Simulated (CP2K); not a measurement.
# C2H5N (N-methylmethanimine) at B3LYP/aug-cc-pVDZ

Aim: the energy change on altering one bond length of C2H5N (N-methylmethanimine) at B3LYP/aug-cc-pVDZ, from 2 runs. 

The calculation is run with CP2K 2026.2.

**What was measured.**

From NIST CCCBDB, for the gas: dipole moment 1.53 D.

The runs below are set against these values where they give the same quantity.

## (1) The system as given

C2H5N has 8 atoms, charge 0, and is taken as a singlet. As SMILES, `C=NC`. The coordinates come from a PBE0-D4/def2-TZVP relaxation.

Bond lengths: C1–N2 1.257 Å, N2–C3 1.439 Å, C1–H4 1.100 Å, C1–H5 1.090 Å, C3–H6 1.100 Å, C3–H7 1.093 Å, C3–H8 1.093 Å. Angles: C1–N2–C3 117.9°, N2–C1–H4 123.2°, N2–C1–H5 119.4°, N2–C3–H6 113.7°, N2–C3–H7 109.0°, N2–C3–H8 109.1°, H4–C1–H5 117.3°, H6–C3–H7 109.1°, H6–C3–H8 109.1°, H7–C3–H8 106.7°.

## (2) A single-point energy at B3LYP/aug-cc-pVDZ

job.inp reads:

```
&GLOBAL
  PROJECT_NAME job
  RUN_TYPE ENERGY
  PRINT_LEVEL MEDIUM
&END GLOBAL

&FORCE_EVAL
  METHOD Quickstep
  &DFT
    BASIS_SET_FILE_NAME ./aug_cc_pvdz.basis
    POTENTIAL_FILE_NAME POTENTIAL
    CHARGE 0
    MULTIPLICITY 1
    &QS
      METHOD GAPW
      EPS_DEFAULT 1.0E-10
    &END QS
    &MGRID
      CUTOFF 280
      REL_CUTOFF 50
      NGRIDS 4
    &END MGRID
    # isolated system
    &POISSON
      PERIODIC NONE
      POISSON_SOLVER WAVELET
    &END POISSON
    &SCF
      SCF_GUESS ATOMIC
      EPS_SCF 1.0E-07
      MAX_SCF 80
      ADDED_MOS 10
      &DIAGONALIZATION
        ALGORITHM STANDARD
      &END DIAGONALIZATION
      &MIXING
        METHOD DIRECT_P_MIXING
        ALPHA 0.4
      &END MIXING
    &END SCF
    # exchange and correlation
    &XC
      &XC_FUNCTIONAL
        &HYB_GGA_XC_B3LYP
        &END HYB_GGA_XC_B3LYP
      &END XC_FUNCTIONAL
      &HF
        FRACTION 0.2
        &SCREENING
          EPS_SCHWARZ 1.0E-10
          SCREEN_ON_INITIAL_P F
        &END SCREENING
        &INTERACTION_POTENTIAL
          POTENTIAL_TYPE COULOMB
        &END INTERACTION_POTENTIAL
        &MEMORY
          MAX_MEMORY 1050
        &END MEMORY
      &END HF
    &END XC
    &PRINT
      &MOMENTS
        PERIODIC F
        REFERENCE COM
        MAX_MOMENT 1
      &END MOMENTS
      &MO ON
        ENERGIES T
        OCCUPATION_NUMBERS T
        NDIGITS 6
        &EACH
          QS_SCF 0
        &END EACH
        ADD_LAST NUMERIC
      &END MO
      &LOWDIN ON
      &END LOWDIN
      &HIRSHFELD OFF
      &END HIRSHFELD
    &END PRINT
  &END DFT
  &SUBSYS
    # vacuum box
    &CELL
      ABC [angstrom] 14.6 14.6 14.6
      PERIODIC NONE
    &END CELL
    &COORD
      C      6.699750     8.098750     6.706800
      N      7.856050     7.663550     6.937700
      C      8.033750     6.786150     8.064200
      H      5.824850     7.842350     7.322200
      H      6.537450     8.763950     5.859200
      H      7.107150     6.590950     8.623800
      H      8.446250     5.836050     7.714100
      H      8.775150     7.219550     8.740800
    &END COORD
    &KIND C
      BASIS_SET aug-cc-pVDZ
      POTENTIAL ALL
      LEBEDEV_GRID 194
      RADIAL_GRID 100
    &END KIND
    &KIND N
      BASIS_SET aug-cc-pVDZ
      POTENTIAL ALL
      LEBEDEV_GRID 194
      RADIAL_GRID 100
    &END KIND
    &KIND H
      BASIS_SET aug-cc-pVDZ
      POTENTIAL ALL
      LEBEDEV_GRID 194
      RADIAL_GRID 100
    &END KIND
  &END SUBSYS
&END FORCE_EVAL
```

The run is started by

```bash
$ OMP_NUM_THREADS=1 cp2k.psmp job.inp > job.out
```

What it wrote:

```text
CP2K| version string:                                       CP2K version 2026.2
 CP2K| Input file name                                                   job.inp

 GLOBAL| Basis set file name                                 ./aug_cc_pvdz.basis
 GLOBAL| Potential file name                                           POTENTIAL
 GLOBAL| Coordinate file name                                      __STD_INPUT__
 GLOBAL| Method name                                                        CP2K
 GLOBAL| Project name                                                        job
 GLOBAL| Run type                                                         ENERGY
 GLOBAL| FFT library                                                       FFTW3
 GLOBAL| Diagonalization library                                       ScaLAPACK
 GLOBAL| Global print level                                               MEDIUM
 GLOBAL| Total number of message passing processes                             1
 GLOBAL| Number of threads for this process                                    1
 GLOBAL| CPU model name                          Intel(R) Xeon(R) Platinum 8488C

 CELL| Volume [angstrom^3]:                                          3112.136000
 CELL| Vector a [angstrom]:      14.600     0.000     0.000   |a| =    14.600000
 CELL| Vector b [angstrom]:       0.000    14.600     0.000   |b| =    14.600000
 CELL| Vector c [angstrom]:       0.000     0.000    14.600   |c| =    14.600000
 CELL| Angle (b,c), alpha [degree]:                                    90.000000
 CELL| Angle (a,c), beta  [degree]:                                    90.000000
 CELL| Angle (a,b), gamma [degree]:                                    90.000000
 CELL| Numerically orthorhombic:                                             YES
 CELL| Periodicity                                                          NONE

 GENERATE|  Preliminary Number of Bonds generated:                             0
 GENERATE|  Achieved consistency in connectivity generation.

 DFT| Spin restricted Kohn-Sham (RKS) calculation                            RKS
 DFT| Multiplicity                                                             1
 DFT| Number of spin states                                                    1
 DFT| Charge                                                                   0
 DFT| Self-interaction correction (SIC)                                       NO
 DFT| Cutoffs: density                                              1.000000E-10
 DFT|          gradient                                             1.000000E-10
 DFT|          tau                                                  1.000000E-10
 DFT|          cutoff_smoothing_range                               0.000000E+00
 DFT| XC density smoothing                                                  NONE
 DFT| XC derivatives                                                          PW

 FUNCTIONAL| HYB_GGA_XC_B3LYP:
 FUNCTIONAL| {scale=1.000, spin-unpolarized}

 QS| Method:                                                                GAPW
 QS| Density plane wave grid type                        NON-SPHERICAL FULLSPACE
 QS| Number of grid levels:                                                    4
 QS| Density cutoff [a.u.]:                                                140.0
 QS| Multi grid cutoff [a.u.]: 1) grid level                               140.0
 QS|                           2) grid level                                46.7
 QS|                           3) grid level                                15.6
 QS|                           4) grid level                                 5.2
 QS| Grid level progression factor:                                          3.0
 QS| Relative density cutoff [a.u.]:                                        25.0
 QS| Interaction thresholds: eps_pgf_orb:                                1.0E-05
 QS|                         eps_filter_matrix:                          0.0E+00
 QS|                         eps_core_charge:                            1.0E-12
 QS|                         eps_rho_gspace:                             1.0E-10
 QS|                         eps_rho_rspace:                             1.0E-10
 QS|                         eps_gvg_rspace:                             1.0E-05
 QS|                         eps_ppl:                                    1.0E-02
 QS|                         eps_ppnl:                                   1.0E-07
 QS| GAPW|      One center basis from orbital basis primitives
 QS| GAPW|                   eps_fit:                                    1.0E-04
 QS| GAPW|                   eps_iso:                                    1.0E-12
 QS| GAPW|                   eps_svd:                                    1.0E-08
 QS| GAPW|                   eps_cpc:                                    1.0E-10
 QS| GAPW|   atom-r-grid: quadrature:                                     GC_LOG
 QS| GAPW|      atom-s-grid:  max l :                                          4
 QS| GAPW|      max_l_rho0 :                                                   2

 ATOMIC KIND INFORMATION

  1. Atomic kind: C                                     Number of atoms:       2

     Orbital Basis Set                                               aug-cc-pVDZ

       Number of orbital shell sets:                                           6
       Number of orbital shells:                                               9
       Number of primitive Cartesian functions:                               17
[... 180 lines left out ...]
  Step     Update method      Time    Convergence         Total energy    Change
[... 2 lines left out ...]
     1 P_Mix/Diag. 0.40E+00   14.2     0.92343282      -134.4471911262 -1.34E+02
     2 P_Mix/Diag. 0.40E+00    7.1     0.56867772      -134.2116131196  2.36E-01
     3 P_Mix/Diag. 0.40E+00    7.5     0.38816459      -134.0935507962  1.18E-01
     4 P_Mix/Diag. 0.40E+00    6.2     0.24828127      -134.0332770579  6.03E-02
     5 P_Mix/Diag. 0.40E+00    6.5     0.15374011      -134.0011102077  3.22E-02
     6 P_Mix/Diag. 0.40E+00    6.2     0.09513100      -133.9832999182  1.78E-02
     7 DIIS/Diag.  0.85E-03    6.4     0.06198777      -133.9731667151  1.01E-02
     8 DIIS/Diag.  0.34E-03    6.3     0.00126981      -133.9587781021  1.44E-02
     9 DIIS/Diag.  0.17E-03    6.5     0.00043376      -133.9587783969 -2.95E-07
    10 DIIS/Diag.  0.68E-04    6.6     0.00013804      -133.9587784468 -4.99E-08
    11 DIIS/Diag.  0.47E-04    6.5     0.00003651      -133.9587784509 -4.07E-09
    12 DIIS/Diag.  0.88E-05    6.6     0.00000939      -133.9587784522 -1.36E-09
    13 DIIS/Diag.  0.19E-05    6.3     0.00000181      -133.9587784523 -8.36E-11
    14 DIIS/Diag.  0.18E-06    6.4     0.00000026      -133.9587784523 -4.52E-12
    15 DIIS/Diag.  0.61E-07    5.6     0.00000018      -133.9587784523  8.53E-14
    16 DIIS/Diag.  0.11E-06    5.6     0.00000010      -133.9587784523 -1.14E-13
    17 DIIS/Diag.  0.74E-08    5.5     5.1528E-09      -133.9587784523  2.84E-14

  *** SCF run converged in    17 steps ***

  Electronic density on regular grids:        -18.3655886344        5.6344113656
  Core density on regular grids:               24.0000000000        0.0000000000
  Hard and soft densities (Lebedev):         -121.1873019739     -115.5528904738
  Total Rho_soft + Rho1_hard - Rho1_soft      -24.0000001345
  Total charge density (r-space):              -0.0000001345
  Total Rho_soft + Rho0_soft (g-space):        -0.0000001966

  Overlap energy of the core charge distribution:               0.00000669350073
  Self energy of the core charge distribution:               -113.07743977563398
  Core Hamiltonian energy:                                    -19.48086871833004
  Hartree energy:                                              42.88850274256045
  Exchange-correlation energy:                                 -6.58847549254823
  Hartree-Fock Exchange energy:                                -3.73915255492333

  GAPW| Exc from hard and soft atomic rho1:                    -9.26530951449522
  GAPW| local Eh = 1 center integrals:                        -24.69604183245099

  Total energy:                                              -133.95877845232059

 MO| EIGENVALUES AND OCCUPATION NUMBERS
 MO|
 MO|  Index      Eigenvalue [a.u.]        Eigenvalue [eV]             Occupation
 MO|      1             -14.338928            -390.182074               2.000000
 MO|      2             -10.227452            -278.303127               2.000000
 MO|      3             -10.209145            -277.804954               2.000000
[... 18 lines of this table left out ...]
 MO|     22               0.099135               2.697600               0.000000
 MO| Sum:                                                              24.000000
 MO| E(Fermi):           -0.262962 a.u.         -7.155573 eV
 MO| Band gap:            0.236709 a.u.          6.441178 eV

 !-----------------------------------------------------------------------------!
                     Mulliken Population Analysis

 #  Atom  Element  Kind  Atomic population                           Net charge
       1     C        1          5.213410                              0.786590
       2     N        2          7.235696                             -0.235696
       3     C        1          4.941194                              1.058806
[... 4 lines of this table left out ...]
       8     H        3          1.293249                             -0.293249
 # Total charge                             24.000000                 -0.000000

 !-----------------------------------------------------------------------------!

 LOWDIN POPULATION ANALYSIS

 #  Atom  Element  Kind  Atomic population                           Net charge
       1     C        1          6.017204                             -0.017204
       2     N        2          7.235950                             -0.235950
       3     C        1          6.204960                             -0.204960
[... 4 lines of this table left out ...]
       8     H        3          0.898084                              0.101916
 # Total charge                             24.000000                 -0.000000

 ELECTRIC/MAGNETIC MOMENTS
  Reference Point [Bohr]             14.21553652     14.15764628     13.74029716
  Charges
    Electronic=    -24.00000000    Core=    24.00000000    Total=     0.00000000
  Dipoles are based on the traditional operator.
  Dipole moment [Debye]
    X= -0.1219553E+01 Y= -0.3358869E+00 Z=  0.8239522E+00  Total=      1.5096442

 ENERGY| Total FORCE_EVAL ( QS ) energy [hartree]           -133.958778452320587

 MEMORY| Estimated peak process memory [MiB]                                1355

 -------------------------------------------------------------------------------
 ----                             MULTIGRID INFO                            ----
 -------------------------------------------------------------------------------
 count for grid        1:          27654          cutoff [a.u.]          140.00
 count for grid        2:           3485          cutoff [a.u.]           46.67
 count for grid        3:           2229          cutoff [a.u.]           15.56
 count for grid        4:            685          cutoff [a.u.]            5.19
 total gridlevel count  :          34053

 -------------------------------------------------------------------------------
 -                                                                             -
 -                                T I M I N G                                  -
 -                                                                             -
 -------------------------------------------------------------------------------
 SUBROUTINE                       CALLS  ASD         SELF TIME        TOTAL TIME
                                MAXIMUM       AVERAGE  MAXIMUM  AVERAGE  MAXIMUM
 CP2K                                 1  1.0    0.169    0.169  118.244  118.244
 qs_energies                          1  2.0    0.000    0.000  117.178  117.178
 scf_env_do_scf                       1  3.0    0.000    0.000  116.464  116.464
 scf_env_do_scf_inner_loop           17  4.0    0.002    0.002  116.464  116.464
 qs_ks_update_qs_env                 17  5.0    0.000    0.000  108.865  108.865
 rebuild_ks_matrix                   17  6.0    0.000    0.000  108.863  108.863
 qs_ks_build_kohn_sham_matrix        17  7.0    0.005    0.005  108.863  108.863
 qs_vxc_create                       17  8.0    0.001    0.001   56.676   56.676
 xc_vxc_pw_create                    17  9.0    0.486    0.486   56.675   56.675
 xc_rho_set_and_dset_create          17 10.0    0.461    0.461   42.315   42.315
 fft_wrap_pw1pw2                    345 10.1    0.012    0.012   40.291   40.291
 fft_wrap_pw1pw2_140                240 11.4    6.321    6.321   39.162   39.162
 xc_functional_eval                 289 10.1    0.003    0.003   35.469   35.469
 libxc_lda_eval                     289 11.1   35.458   35.458   35.465   35.465
 pw_poisson_solve                    17  8.0    1.779    1.779   21.243   21.243
 -------------------------------------------------------------------------------

 -------------------------------------------------------------------------------
```

Wall time 2 min (1 thread of Intel Xeon Platinum 8488C (Sapphire Rapids), shared host); peak memory 1.4 GiB.

(Part 1 of 2 ends here.)
